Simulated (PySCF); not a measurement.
**N₂: core binding energies at several levels of theory**

How much do the core binding energies of N₂ (`N#N`) depend on the level of theory, and what does each level cost?

The runs use PySCF 2.14.0, with density-fitted response routines of our own; the level of theory stands in each step. All values are computed, except where a source is named. Atoms are numbered from 0 throughout.

**Measured values to compare with.**

Zheng, Zhang, Jin, Southworth, Cheng, Phys. Chem. Chem. Phys. 2022, 24, 13587 reports, for the gas: N1s binding energy of N0 409.98 eV.

The runs below are set against these values where they give the same quantity.

### 1 The molecule as given

2 atoms, charge 0, multiplicity 1; geometry from: GFN2-xTB. The atoms were then displaced at random by about 0.01 Å, so the start is not that level's minimum.

Bonds of the start (Å): N0–N1 1.12.

### 2 Optimising the geometry at PBE0-D3(BJ)/def2-SVP

Job settings and geometry (Å):

```
{"job": {"xc": "PBE0", "basis": "def2-SVP", "d3": "d3bj", "grid": 1, "shake": 0.01, "kind": "geom"}, "charge": 0, "multiplicity": 1}
N      0.570900    -0.027670     0.000410
N     -0.553410    -0.001140    -0.012530
```

Command:

```console
$ OMP_NUM_THREADS=1 python probes_run.py task.json out
```

One launch serves the whole session: the jobs run in the order shown.

What it wrote:

```text
step   0  E = -109.31340154  max force = 0.078538
step   1  E = -109.29713321  max force = 0.271734
step   2  E = -109.31389233  max force = 0.071001
step   3  E = -109.31539932  max force = 0.014529
step   4  E = -109.31547005  max force = 0.001076
step   5  E = -109.31547039  max force = 0.000069
optimisation converged
```

Wall time 0.86 s (1 thread of Intel Xeon 6975P-C, shared host).

Step by step: (the energy doesn't fall at every step)

| step | energy from step 0 (eV) | largest force component (eV/Å) |
| --- | --- | --- |
| 0 | 0.0000 | 4.0386 |
| 1 | 0.4427 | 13.9731 |
| 2 | -0.0134 | 3.6510 |
| 3 | -0.0544 | 0.7471 |
| 4 | -0.0563 | 0.0553 |
| 5 | -0.0563 | 0.0035 |

The bond:

| bond | before (Å) | after (Å) | change (Å) |
| --- | --- | --- | --- |
| N0–N1 | 1.125 | 1.098 | -0.027 |

The end geometry stands in the next job.

| at the end point | value |
| --- | --- |
| point group (found at 0.08 Å tolerance) | Dinfh |
| rotational constants (GHz, main isotopes) | 59.898, 59.898 |
| dipole moment (D) | 0.00 |

### 3 Core holes by ΔSCF: SCAN, X2C

Job settings and geometry (Å):

```
{"job": {"kind": "xps"}, "charge": 0, "multiplicity": 1}
N     -0.496194    -0.221190     0.053236
N      0.513732     0.192396    -0.065356
```

Method: delta-SCF UKS SCAN, pcX-2 on the ionised atom, pcseg-1 elsewhere, spin-free X2C.

What it wrote:

```text
ground state, core basis on atom 0 (N), 59 functions
  cycle   1  E = -109.54719401  |g| = 8.02e-02
  cycle   2  E = -109.54796137  |g| = 1.58e-02
  cycle   3  E = -109.54770802  |g| = 3.91e-02
  cycle   4  E = -109.54800618  |g| = 2.96e-03
  cycle   5  E = -109.54800833  |g| = 1.74e-04
  E(ground) = -109.55049943 Eh
hole in N 1s of atom 0
  cycle   1  E = -93.86165389  |g| = 1.82e+00
  cycle   2  E = -92.77455981  |g| = 2.25e+00
  cycle   3  E = -93.79563430  |g| = 1.38e+00
  cycle   4  E = -94.47834042  |g| = 1.35e-01
  cycle   5  E = -94.48498666  |g| = 4.11e-02
  cycle   6  E = -94.48602460  |g| = 1.06e-02
  cycle   7  E = -94.48628257  |g| = 6.11e-03
  cycle   8  E = -94.48640838  |g| = 1.88e-03
  cycle   9  E = -94.48641441  |g| = 4.06e-04
  E(ion) = -94.48814015 Eh   <S^2> = 0.8272   hole on atom = 1.000   binding energy = 409.868 eV
```

Wall time 0.36 s (1 thread of Intel Xeon 6975P-C, shared host).

Binding energies by hole, beside the orbital energy of the ground state; the difference holds orbital relaxation and, for a density functional, its self-interaction error:

| hole | stands for | environment | ΔSCF (eV) | −ε (eV) | ⟨S²⟩ | measured (eV) |
| --- | --- | --- | --- | --- | --- | --- |
| N1s on N0 | N0, N1 | nitrogen bonded to N | 409.87 | 388.7 | 0.827 | 409.98 |

Measured: gas; Zheng, Zhang, Jin, Southworth, Cheng, Phys. Chem. Chem. Phys. 2022, 24, 13587.

Each hole run stands for the others of its class of like atoms.

### 4 Core holes by ΔSCF: r2SCAN, X2C

Job settings and geometry (Å):

```
{"job": {"kind": "xps", "xc": "r2SCAN"}, "charge": 0, "multiplicity": 1}
N     -0.496194    -0.221190     0.053236
N      0.513732     0.192396    -0.065356
```

Level: delta-SCF UKS r2SCAN, pcX-2 on the ionised atom, pcseg-1 elsewhere, spin-free X2C.

What it wrote:

```text
ground state, core basis on atom 0 (N), 59 functions
  cycle   1  E = -109.53696910  |g| = 8.27e-02
  cycle   2  E = -109.53492866  |g| = 1.25e-01
  cycle   3  E = -109.53717844  |g| = 6.42e-02
  cycle   4  E = -109.53797917  |g| = 2.63e-03
  cycle   5  E = -109.53797976  |g| = 4.01e-04
  E(ground) = -109.53814861 Eh
hole in N 1s of atom 0
  cycle   1  E = -93.86090795  |g| = 1.82e+00
  cycle   2  E = -92.74168870  |g| = 2.27e+00
  cycle   3  E = -93.79234980  |g| = 1.37e+00
  cycle   4  E = -94.46799766  |g| = 1.35e-01
  cycle   5  E = -94.47532334  |g| = 3.55e-02
  cycle   6  E = -94.47599775  |g| = 6.54e-03
  cycle   7  E = -94.47611065  |g| = 3.41e-03
  cycle   8  E = -94.47614958  |g| = 6.57e-04
  cycle   9  E = -94.47614992  |g| = 1.19e-04
  E(ion) = -94.47613503 Eh   <S^2> = 0.7999   hole on atom = 1.000   binding energy = 409.858 eV
```

It took 0.36 s on 1 thread of Intel Xeon 6975P-C, shared host.

The holes in one table. −ε is the ground-state orbital energy:

| hole | stands for | environment | ΔSCF (eV) | −ε (eV) | ⟨S²⟩ | measured (eV) |
| --- | --- | --- | --- | --- | --- | --- |
| N1s on N0 | N0, N1 | nitrogen bonded to N | 409.86 | 388.2 | 0.800 | 409.98 |

Measured: gas; Zheng, Zhang, Jin, Southworth, Cheng, Phys. Chem. Chem. Phys. 2022, 24, 13587.

Each hole run stands for the others of its class of like atoms.

### 5 Core-electron binding energies: B3LYP, X2C

Job settings and geometry (Å):

```
{"job": {"kind": "xps", "xc": "B3LYP"}, "charge": 0, "multiplicity": 1}
N     -0.496194    -0.221190     0.053236
N      0.513732     0.192396    -0.065356
```

With the program's defaults for keys left out, this is: delta-SCF UKS B3LYP, pcX-2 on the ionised atom, pcseg-1 elsewhere, spin-free X2C.

What it wrote:

```text
ground state, core basis on atom 0 (N), 59 functions
  cycle   1  E = -109.59903986  |g| = 9.83e-02
  cycle   2  E = -109.59837906  |g| = 1.14e-01
  cycle   3  E = -109.59998821  |g| = 6.98e-02
  cycle   4  E = -109.60088535  |g| = 7.69e-03
  cycle   5  E = -109.60089678  |g| = 5.16e-04
  cycle   6  E = -109.60089720  |g| = 3.95e-05
  E(ground) = -109.60089447 Eh
hole in N 1s of atom 0
  cycle   1  E = -93.92036370  |g| = 1.83e+00
  cycle   2  E = -92.95586627  |g| = 2.23e+00
  cycle   3  E = -94.10656593  |g| = 1.12e+00
  cycle   4  E = -94.52329943  |g| = 1.67e-01
  cycle   5  E = -94.53453525  |g| = 2.53e-02
  cycle   6  E = -94.53491649  |g| = 5.35e-03
  cycle   7  E = -94.53501735  |g| = 2.23e-03
  cycle   8  E = -94.53503680  |g| = 5.51e-04
  cycle   9  E = -94.53503689  |g| = 1.29e-04
  E(ion) = -94.53503551 Eh   <S^2> = 0.7816   hole on atom = 1.000   binding energy = 409.963 eV
```

Wall time 0.36 s (1 thread of Intel Xeon 6975P-C, shared host).

Binding energies by hole, beside the orbital energy of the ground state; the difference holds orbital relaxation and, for a density functional, its self-interaction error:

| hole | stands for | environment | ΔSCF (eV) | −ε (eV) | ⟨S²⟩ | measured (eV) |
| --- | --- | --- | --- | --- | --- | --- |
| N1s on N0 | N0, N1 | nitrogen bonded to N | 409.96 | 392.5 | 0.782 | 409.98 |

Measured: gas; Zheng, Zhang, Jin, Southworth, Cheng, Phys. Chem. Chem. Phys. 2022, 24, 13587.

Each hole run stands for the others of its class of like atoms.

### 6 Core holes by ΔSCF: PBE0, X2C

Job settings and geometry (Å):

```
{"job": {"kind": "xps", "xc": "PBE0"}, "charge": 0, "multiplicity": 1}
N     -0.496194    -0.221190     0.053236
N      0.513732     0.192396    -0.065356
```

Method: delta-SCF UKS PBE0, pcX-2 on the ionised atom, pcseg-1 elsewhere, spin-free X2C.

What it wrote:

```text
ground state, core basis on atom 0 (N), 59 functions
  cycle   1  E = -109.47133671  |g| = 1.11e-01
  cycle   2  E = -109.47162479  |g| = 1.02e-01
  cycle   3  E = -109.47269537  |g| = 7.24e-02
  cycle   4  E = -109.47366530  |g| = 7.86e-03
  cycle   5  E = -109.47367736  |g| = 3.26e-04
  E(ground) = -109.47368535 Eh
hole in N 1s of atom 0
  cycle   1  E = -93.81307382  |g| = 1.83e+00
  cycle   2  E = -93.00753225  |g| = 2.11e+00
  cycle   3  E = -94.05685262  |g| = 1.04e+00
  cycle   4  E = -94.41996013  |g| = 1.54e-01
  cycle   5  E = -94.42963011  |g| = 1.87e-02
  cycle   6  E = -94.42996798  |g| = 6.76e-03
  cycle   7  E = -94.43014955  |g| = 2.49e-03
  cycle   8  E = -94.43017327  |g| = 6.69e-04
  cycle   9  E = -94.43017353  |g| = 1.44e-04
  E(ion) = -94.43019070 Eh   <S^2> = 0.7935   hole on atom = 1.000   binding energy = 409.354 eV
```

Run time: 0.33 s. Hardware: 1 thread of Intel Xeon 6975P-C, shared host.

The holes in one table. −ε is the ground-state orbital energy:

| hole | stands for | environment | ΔSCF (eV) | −ε (eV) | ⟨S²⟩ | measured (eV) |
| --- | --- | --- | --- | --- | --- | --- |
| N1s on N0 | N0, N1 | nitrogen bonded to N | 409.35 | 394.3 | 0.794 | 409.98 |

Measured: gas; Zheng, Zhang, Jin, Southworth, Cheng, Phys. Chem. Chem. Phys. 2022, 24, 13587.

Each hole run stands for the others of its class of like atoms.

### 7 Core holes by ΔSCF: PBE, X2C

Job settings and geometry (Å):

```
{"job": {"kind": "xps", "xc": "PBE"}, "charge": 0, "multiplicity": 1}
N     -0.496194    -0.221190     0.053236
N      0.513732     0.192396    -0.065356
```

Level: delta-SCF UKS PBE, pcX-2 on the ionised atom, pcseg-1 elsewhere, spin-free X2C.

What it wrote:

```text
ground state, core basis on atom 0 (N), 59 functions
  cycle   1  E = -109.47950465  |g| = 9.71e-02
  cycle   2  E = -109.47623476  |g| = 1.57e-01
  cycle   3  E = -109.47949040  |g| = 8.73e-02
  cycle   4  E = -109.48094673  |g| = 3.18e-03
  cycle   5  E = -109.48094885  |g| = 4.35e-04
  E(ground) = -109.48095551 Eh
hole in N 1s of atom 0
  cycle   1  E = -93.83963039  |g| = 1.84e+00
  cycle   2  E = -92.42184687  |g| = 2.47e+00
  cycle   3  E = -93.62522899  |g| = 1.52e+00
  cycle   4  E = -94.44608704  |g| = 1.42e-01
  cycle   5  E = -94.45356884  |g| = 5.41e-02
  cycle   6  E = -94.45467990  |g| = 8.23e-03
  cycle   7  E = -94.45471425  |g| = 1.47e-03
  cycle   8  E = -94.45471758  |g| = 5.07e-04
  cycle   9  E = -94.45471824  |g| = 2.98e-04
  E(ion) = -94.45473385 Eh   <S^2> = 0.7753   hole on atom = 1.000   binding energy = 408.884 eV
```

It took 0.25 s on 1 thread of Intel Xeon 6975P-C, shared host.

Binding energies by hole, beside the orbital energy of the ground state; the difference holds orbital relaxation and, for a density functional, its self-interaction error:

| hole | stands for | environment | ΔSCF (eV) | −ε (eV) | ⟨S²⟩ | measured (eV) |
| --- | --- | --- | --- | --- | --- | --- |
| N1s on N0 | N0, N1 | nitrogen bonded to N | 408.88 | 383.2 | 0.775 | 409.98 |

Measured: gas; Zheng, Zhang, Jin, Southworth, Cheng, Phys. Chem. Chem. Phys. 2022, 24, 13587.

Each hole run stands for the others of its class of like atoms.

### 8 X-ray photoelectron lines: TPSS, X2C

Job settings and geometry (Å):

```
{"job": {"kind": "xps", "xc": "TPSS"}, "charge": 0, "multiplicity": 1}
N     -0.496194    -0.221190     0.053236
N      0.513732     0.192396    -0.065356
```

With the program's defaults for keys left out, this is: delta-SCF UKS TPSS, pcX-2 on the ionised atom, pcseg-1 elsewhere, spin-free X2C.

What it wrote:

```text
ground state, core basis on atom 0 (N), 59 functions
  cycle   1  E = -109.61532715  |g| = 9.13e-02
  cycle   2  E = -109.61273780  |g| = 1.38e-01
  cycle   3  E = -109.61518452  |g| = 8.01e-02
  cycle   4  E = -109.61643086  |g| = 2.30e-03
  cycle   5  E = -109.61643256  |g| = 4.13e-04
  E(ground) = -109.61642784 Eh
hole in N 1s of atom 0
  cycle   1  E = -93.94162494  |g| = 1.84e+00
  cycle   2  E = -92.63165228  |g| = 2.41e+00
  cycle   3  E = -93.80375108  |g| = 1.45e+00
  cycle   4  E = -94.54822972  |g| = 1.68e-01
  cycle   5  E = -94.55958589  |g| = 4.01e-02
  cycle   6  E = -94.56028361  |g| = 4.73e-03
  cycle   7  E = -94.56032338  |g| = 1.72e-03
  cycle   8  E = -94.56033190  |g| = 5.41e-04
  cycle   9  E = -94.56033171  |g| = 1.91e-04
  E(ion) = -94.56036385 Eh   <S^2> = 0.7799   hole on atom = 1.000   binding energy = 409.696 eV
```

Run time: 0.4 s. Hardware: 1 thread of Intel Xeon 6975P-C, shared host.

The holes in one table. −ε is the ground-state orbital energy:

| hole | stands for | environment | ΔSCF (eV) | −ε (eV) | ⟨S²⟩ | measured (eV) |
| --- | --- | --- | --- | --- | --- | --- |
| N1s on N0 | N0, N1 | nitrogen bonded to N | 409.70 | 386.4 | 0.780 | 409.98 |

Measured: gas; Zheng, Zhang, Jin, Southworth, Cheng, Phys. Chem. Chem. Phys. 2022, 24, 13587.

Each hole run stands for the others of its class of like atoms.

### 9 Core-electron binding energies: HF, X2C

Job settings and geometry (Å):

```
{"job": {"kind": "xps", "xc": "HF"}, "charge": 0, "multiplicity": 1}
N     -0.496194    -0.221190     0.053236
N      0.513732     0.192396    -0.065356
```

Level: delta-SCF UKS HF, pcX-2 on the ionised atom, pcseg-1 elsewhere, spin-free X2C.

What it wrote:

```text
ground state, core basis on atom 0 (N), 59 functions
  cycle   1  E = -108.99016544  |g| = 2.98e-01
  cycle   2  E = -109.00948778  |g| = 8.60e-02
  cycle   3  E = -109.01092649  |g| = 1.99e-02
  cycle   4  E = -109.01100230  |g| = 1.44e-02
  cycle   5  E = -109.01104076  |g| = 1.01e-03
  cycle   6  E = -109.01104103  |g| = 9.63e-05
  E(ground) = -109.01104103 Eh
hole in N 1s of atom 0
  cycle   1  E = -93.32373026  |g| = 1.80e+00
  cycle   2  E = -93.52627668  |g| = 1.21e+00
  cycle   3  E = -93.91216726  |g| = 3.11e-01
  cycle   4  E = -93.94537165  |g| = 5.77e-02
  cycle   5  E = -93.94787263  |g| = 3.10e-02
  cycle   6  E = -93.95078258  |g| = 2.81e-02
  cycle   7  E = -93.95671999  |g| = 2.30e-02
  cycle   8  E = -93.96002675  |g| = 1.80e-02
  cycle   9  E = -93.95976989  |g| = 1.50e-02
  cycle  10  E = -93.96052429  |g| = 2.88e-03
  cycle  11  E = -93.96055322  |g| = 5.40e-04
  cycle  12  E = -93.96055406  |g| = 5.49e-05
  E(ion) = -93.96055406 Eh   <S^2> = 1.1513   hole on atom = 1.000   binding energy = 409.545 eV
```

Wall time 0.16 s (1 thread of Intel Xeon 6975P-C, shared host).

The holes in one table. −ε is the ground-state orbital energy:

| hole | stands for | environment | ΔSCF (eV) | −ε (eV) | ⟨S²⟩ | measured (eV) |
| --- | --- | --- | --- | --- | --- | --- |
| N1s on N0 | N0, N1 | nitrogen bonded to N | 409.54 (doubtful) | 426.9 | 1.151 | 409.98 |

Measured: gas; Zheng, Zhang, Jin, Southworth, Cheng, Phys. Chem. Chem. Phys. 2022, 24, 13587.

Each hole run stands for the others of its class of like atoms.

Doubtful: the ion did not converge, its hole moved, or its ⟨S²⟩ is well above 0.75.

(Continued in part 2 of 2.)
